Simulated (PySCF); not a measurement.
# (CH3)2CHCHF2: NMR shifts at several levels of theory

Aim: compute the NMR shifts of (CH3)2CHCHF2 (`CC(C)C(F)F`) at several levels, and see how far they spread and what each costs.

The runs use PySCF 2.14.0, with density-fitted response routines of our own; the level of theory stands in each step. All values are computed, except where a source is named. Atoms count from 0, in the outputs and in this text.

**Experimental background.**

G. Saielli, R. Bini, A. Bagno, Computational 19F NMR. 2. Organic compounds, RSC Adv. 2014, ESI (exp. from Berger-Braun-Kalinowski 1994 and Everett 1995) reports: 19F shift of F4, F5 against CFCl3 (phase not stated) -126.7 ppm.

The results are compared with them further down.

## (1) The starting structure

14 atoms, charge 0, multiplicity 1; geometry from: MMFF94s. The atoms were then displaced at random by about 0.03 Å, so the start is not that level's minimum.

Bonds of the start (Å): C0–C1 1.45, C1–C2 1.56, C1–C3 1.58, C3–F4 1.37, C3–F5 1.42, C0–H6 1.12, C0–H7 1.13, C0–H8 1.14, C1–H9 1.07, C2–H10 1.04, C2–H11 1.09, C2–H12 1.05, C3–H13 0.97.

## (2) Relaxing the molecule at PBE0-D3(BJ)/def2-SVP

What the job is given:

```
{"job": {"xc": "PBE0", "basis": "def2-SVP", "d3": "d3bj", "grid": 1, "shake": 0.03, "kind": "geom"}, "charge": 0, "multiplicity": 1}
C     -0.011470     1.384080    -0.130940
C      0.212090    -0.034390    -0.361860
C     -1.131510    -0.815450    -0.543770
C      1.159110    -0.563800     0.788140
F      1.346150    -1.895520     0.542840
F      0.341850    -0.506540     1.948170
H     -0.631020     1.617040     0.767630
H      0.900800     2.053340    -0.070910
H     -0.644910     1.882850    -0.930090
H      0.799680    -0.142460    -1.249970
H     -1.675590    -0.440090    -1.341670
H     -1.680990    -0.730920     0.396900
H     -0.949560    -1.837880    -0.727990
H      1.945940    -0.014080     0.956760
```

Run with:

```sh
$ OMP_NUM_THREADS=1 python probes_run.py task.json out
```

The driver reads the jobs from task.json and runs them one after another.

Log:

```text
step   0  E = -356.26133822  max force = 0.186242
step   1  E = -356.29272919  max force = 0.042979
step   2  E = -356.29730605  max force = 0.018990
step   3  E = -356.29853645  max force = 0.002575
step   4  E = -356.29862322  max force = 0.000898
step   5  E = -356.29865640  max force = 0.000897
step   6  E = -356.29868022  max force = 0.001071
step   7  E = -356.29869218  max force = 0.000448
optimisation converged
```

Wall time 66 s (1 thread of Arm Neoverse N1, shared host); peak memory 0.49 GiB.

Along the way:

```tsv
step	energy from step 0 (eV)	largest force component (eV/Å)
0	0.0000	9.5770
1	-0.8542	2.2101
2	-0.9787	0.9765
3	-1.0122	0.1324
4	-1.0146	0.0462
5	-1.0155	0.0461
6	-1.0161	0.0551
7	-1.0165	0.0230
```

Close pairs (by a distance rule), those that changed most:

```tsv
bond	before (Å)	after (Å)	change (Å)
C3–H13	0.975	1.105	+0.131
C0–C1	1.454	1.523	+0.069
C1–C3	1.581	1.515	-0.066
C2–H10	1.036	1.101	+0.064
C3–F5	1.420	1.356	-0.064
C2–H12	1.055	1.099	+0.045
C1–C2	1.565	1.523	-0.041
C0–H8	1.135	1.099	-0.036
```

The end geometry stands in the next job.

```tsv
at the end point	value
point group (found at 0.08 Å tolerance)	C1
rotational constants (GHz, main isotopes)	4.701, 2.826, 2.378
dipole moment (D)	2.01
```

## (3) Nuclear shieldings: PBE0/STO-3G

What the job is given:

```
{"job": {"kind": "nmr", "xc": "PBE0", "basis": "STO-3G", "pop": true}, "charge": 0, "multiplicity": 1}
C     -0.088690     1.468278    -0.043682
C      0.245386     0.008025    -0.321095
C     -0.981646    -0.809146    -0.704822
C      0.951517    -0.604312     0.870638
F      1.313104    -1.881924     0.606310
F      0.131316    -0.631838     1.950586
H     -0.800909     1.551228     0.791379
H      0.808462     2.051126     0.217898
H     -0.545059     1.936731    -0.927433
H      0.979196    -0.039206    -1.145715
H     -1.457782    -0.391735    -1.604968
H     -1.722219    -0.799578     0.108879
H     -0.714045    -1.855686    -0.908773
H      1.861939    -0.045783     1.154053
```

Method: GIAO PBE0/STO-3G NMR shielding, non-relativistic, gas phase.

Log:

```text
coarse grid: 11480 points
cycle   1  E = -351.7419634866  dE =  6.095e-01  |g| = 5.537e-01  |ddm| = 4.398e+00
cycle   2  E = -351.7598022754  dE = -1.784e-02  |g| = 5.562e-01  |ddm| = 1.447e+00
cycle   3  E = -351.8481712197  dE = -8.837e-02  |g| = 2.456e-02  |ddm| = 6.885e-01
cycle   4  E = -351.8483568876  dE = -1.857e-04  |g| = 9.854e-03  |ddm| = 4.970e-02
cycle   5  E = -351.8483864295  dE = -2.954e-05  |g| = 1.686e-03  |ddm| = 1.539e-02
cycle   6  E = -351.8483874229  dE = -9.934e-07  |g| = 1.786e-04  |ddm| = 2.820e-03
final grid: 111016 points
cycle   7  E = -351.8143015804  dE = -7.841e-06  |g| = 4.284e-03  |ddm| = 1.328e-02
cycle   8  E = -351.8143027388  dE = -1.158e-06  |g| = 3.845e-03  |ddm| = 1.039e-02
cycle   9  E = -351.8143071937  dE = -4.455e-06  |g| = 1.563e-04  |ddm| = 4.922e-03
cycle  10  E = -351.8143072009  dE = -7.265e-09  |g| = 2.171e-05  |ddm| = 2.217e-04
cycle  11  E = -351.8143072011  dE = -1.738e-10  |g| = 2.660e-06  |ddm| = 3.829e-05
converged SCF energy = -351.8143072011

GIAO shielding tensors (ppm)
atom      isotropic    diamagn.    paramagn.     s11        s22        s33       span
  0 C      213.344     244.586     -31.242    203.497    207.422    229.112     25.614
  1 C      206.406     244.008     -37.602    199.790    208.322    211.104     11.314
  2 C      214.753     244.714     -29.961    206.534    208.915    228.810     22.276
  3 C      148.282     251.213    -102.930    116.848    155.059    172.940     56.092
  4 F      419.425     453.933     -34.508    374.722    412.139    471.415     96.693
  5 F      423.219     455.087     -31.868    376.220    415.070    478.368    102.148
  6 H       31.894      30.988       0.907     26.958     29.873     38.852     11.894
  7 H       31.892      30.543       1.349     26.562     28.976     40.137     13.575
  8 H       31.811      30.449       1.362     26.315     28.970     40.147     13.832
  9 H       31.682      31.733      -0.051     27.309     28.216     39.520     12.210
 10 H       31.848      30.419       1.429     26.327     28.965     40.252     13.925
 11 H       31.817      30.999       0.819     26.949     29.645     38.858     11.909
 12 H       31.594      30.242       1.352     25.607     29.635     39.540     13.932
 13 H       29.824      30.334      -0.510     25.687     28.207     35.578      9.891
```

Run time: 4.8 s. Hardware: 1 thread of Arm Neoverse N1, shared host; peak memory 0.34 GiB.

The references, computed at this level on geometries of the same kind, shield at (ppm): 1H TMS 32.60, 13C TMS 234.7, 19F CFCl3 304.4. Their shielding less the atom's gives the shift. The references are single molecules in the gas phase, so shifts against H2O, NH3, PH3, H3PO4 or CFCl3 are not on the usual liquid scales and can be off by tens of ppm. Atoms listed in one row are averaged.

```tsv
atoms	environment	σ (ppm)	δ (ppm)	measured
C3	sp3 CH bonded to 2 F	148.3	86.4	–
C1	sp3 CH	206.4	28.3	–
C0, C2	methyl carbon	214.0	20.6	–
H13	hydrogen on an sp3 CH bonded to 2 F	29.82	2.78	–
H9	hydrogen on an sp3 CH	31.68	0.92	–
H6, H7, H8, H10, H11, H12	hydrogen on a methyl carbon	31.81	0.80	–
F4, F5	fluorine of a CF2 group	421.3	-116.9	-126.7
```

Measured values: G. Saielli, R. Bini, A. Bagno, Computational 19F NMR. 2. Organic compounds, RSC Adv. 2014, ESI (exp. from Berger-Braun-Kalinowski 1994 and Everett 1995), against CFCl3.

Charges from the same density, by scheme (e):

```tsv
atoms	Mulliken	IAO	Hirshfeld	ESP fit
C0, C2	-0.23	-0.39	-0.04	-0.51
C1	-0.08	-0.16	0.00	0.25
C3	0.15	0.19	0.16	0.18
F4, F5	-0.12	-0.15	-0.09	-0.12
```

Mayer bond orders: C0–C1 0.99, C1–C2 1.00, C1–C3 0.93, C3–F4 1.00, C3–F5 1.00.

## (4) Shielding tensors: PBE0/6-31G

Same as in step 3 but for these lines:

```diff
@@ -1,2 +1,2 @@
-{"job": {"kind": "nmr", "xc": "PBE0", "basis": "STO-3G", "pop": true}, "charge": 0, "multiplicity": 1}
+{"job": {"kind": "nmr", "xc": "PBE0", "basis": "6-31G", "pop": true}, "charge": 0, "multiplicity": 1}
 C     -0.088690     1.468278    -0.043682
```

Method: GIAO PBE0/6-31G NMR shielding, non-relativistic, gas phase.

Log:

```text
coarse grid: 11480 points
cycle   1  E = -356.3835948106  dE =  6.381e-01  |g| = 7.088e-01  |ddm| = 3.160e+00
cycle   2  E = -356.3112819073  dE =  7.231e-02  |g| = 9.878e-01  |ddm| = 1.361e+00
cycle   3  E = -356.4850904239  dE = -1.738e-01  |g| = 5.458e-02  |ddm| = 7.788e-01
cycle   4  E = -356.4857313736  dE = -6.409e-04  |g| = 2.210e-02  |ddm| = 7.291e-02
cycle   5  E = -356.4858476402  dE = -1.163e-04  |g| = 1.734e-03  |ddm| = 2.481e-02
cycle   6  E = -356.4858483105  dE = -6.704e-07  |g| = 7.532e-04  |ddm| = 2.760e-03
final grid: 111016 points
cycle   7  E = -356.4655674380  dE = -1.781e-05  |g| = 8.334e-03  |ddm| = 1.809e-02
cycle   8  E = -356.4655577609  dE =  9.677e-06  |g| = 1.108e-02  |ddm| = 1.777e-02
cycle   9  E = -356.4655829975  dE = -2.524e-05  |g| = 6.965e-04  |ddm| = 9.990e-03
cycle  10  E = -356.4655830973  dE = -9.976e-08  |g| = 9.424e-05  |ddm| = 6.421e-04
cycle  11  E = -356.4655830990  dE = -1.723e-09  |g| = 3.364e-05  |ddm| = 1.160e-04
cycle  12  E = -356.4655830993  dE = -2.872e-10  |g| = 5.065e-06  |ddm| = 3.690e-05
converged SCF energy = -356.4655830993

GIAO shielding tensors (ppm)
atom      isotropic    diamagn.    paramagn.     s11        s22        s33       span
  0 C      181.235     246.200     -64.965    168.558    175.323    199.824     31.266
  1 C      166.175     241.681     -75.506    156.133    164.238    178.153     22.020
  2 C      185.461     245.636     -60.175    175.935    179.616    200.834     24.899
  3 C       81.615     239.432    -157.817     61.099     88.106     95.640     34.541
  4 F      321.949     472.914    -150.964    223.590    341.165    401.093    177.503
  5 F      340.497     474.197    -133.700    245.065    354.449    421.977    176.911
  6 H       31.403      29.261       2.142     27.463     30.006     36.740      9.278
  7 H       31.639      29.564       2.075     27.295     29.052     38.570     11.274
  8 H       31.587      29.600       1.986     27.194     29.577     37.989     10.795
  9 H       30.844      30.134       0.711     27.465     28.838     36.229      8.764
 10 H       31.836      29.575       2.261     27.386     29.827     38.294     10.908
 11 H       31.336      29.216       2.120     27.176     29.854     36.980      9.804
 12 H       30.998      29.135       1.863     25.558     29.637     37.800     12.242
 13 H       26.901      28.198      -1.297     24.031     25.591     31.081      7.050
```

Run time: 9 s. Hardware: 1 thread of Arm Neoverse N1, shared host; peak memory 0.47 GiB.

This run: δ C3 117.9, C1 33.4, C0 16.2, F4 -153.9, H13 5.71, H9 1.77 ppm (means over like atoms).

## (5) Shielding tensors: PBE0/6-31G*

Same as in step 4 but for these lines:

```diff
@@ -1,2 +1,2 @@
-{"job": {"kind": "nmr", "xc": "PBE0", "basis": "6-31G", "pop": true}, "charge": 0, "multiplicity": 1}
+{"job": {"kind": "nmr", "xc": "PBE0", "basis": "6-31G*", "pop": true}, "charge": 0, "multiplicity": 1}
 C     -0.088690     1.468278    -0.043682
```

Level: GIAO PBE0/6-31G* NMR shielding, non-relativistic, gas phase.

Log:

```text
coarse grid: 11480 points
cycle   1  E = -356.4716480580  dE =  5.413e-01  |g| = 7.173e-01  |ddm| = 3.122e+00
cycle   2  E = -356.4070519357  dE =  6.460e-02  |g| = 9.676e-01  |ddm| = 1.128e+00
cycle   3  E = -356.5664286998  dE = -1.594e-01  |g| = 6.098e-02  |ddm| = 6.537e-01
cycle   4  E = -356.5671258343  dE = -6.971e-04  |g| = 2.667e-02  |ddm| = 7.388e-02
cycle   5  E = -356.5672965532  dE = -1.707e-04  |g| = 3.893e-03  |ddm| = 2.746e-02
cycle   6  E = -356.5672998334  dE = -3.280e-06  |g| = 1.115e-03  |ddm| = 4.591e-03
final grid: 111016 points
cycle   7  E = -356.5460988571  dE = -2.688e-05  |g| = 9.154e-03  |ddm| = 1.873e-02
cycle   8  E = -356.5460871063  dE =  1.175e-05  |g| = 1.226e-02  |ddm| = 1.777e-02
cycle   9  E = -356.5461173858  dE = -3.028e-05  |g| = 7.499e-04  |ddm| = 9.697e-03
cycle  10  E = -356.5461174973  dE = -1.115e-07  |g| = 1.951e-04  |ddm| = 6.936e-04
cycle  11  E = -356.5461175046  dE = -7.347e-09  |g| = 3.374e-05  |ddm| = 1.580e-04
cycle  12  E = -356.5461175049  dE = -2.397e-10  |g| = 1.191e-05  |ddm| = 3.845e-05
converged SCF energy = -356.5461175049

GIAO shielding tensors (ppm)
atom      isotropic    diamagn.    paramagn.     s11        s22        s33       span
  0 C      176.736     248.148     -71.412    165.247    170.818    194.142     28.895
  1 C      161.714     242.928     -81.214    153.280    160.556    171.307     18.028
  2 C      180.548     247.753     -67.205    171.895    175.015    194.733     22.838
  3 C       79.343     238.549    -159.206     60.835     85.245     91.949     31.114
  4 F      328.636     471.374    -142.739    234.442    346.744    404.720    170.279
  5 F      346.206     472.828    -126.623    255.482    358.384    424.751    169.268
  6 H       31.008      29.974       1.034     27.306     29.788     35.930      8.624
  7 H       31.037      29.714       1.323     26.941     28.536     37.634     10.694
  8 H       31.041      29.821       1.221     26.866     29.201     37.058     10.192
  9 H       30.254      30.065       0.189     26.860     28.692     35.210      8.350
 10 H       31.257      29.849       1.408     26.999     29.433     37.339     10.340
 11 H       30.943      30.034       0.909     27.158     29.557     36.114      8.956
 12 H       30.552      29.554       0.999     25.524     29.297     36.835     11.311
 13 H       26.258      27.593      -1.335     23.676     25.220     29.879      6.203
```

Run time: 13 s. Hardware: 1 thread of Arm Neoverse N1, shared host; peak memory 0.52 GiB.

This run: δ C3 114.8, C1 32.4, C0 15.5, F4 -138.5, H13 5.71, H9 1.71 ppm (means over like atoms).

[end of part 1 of 2]
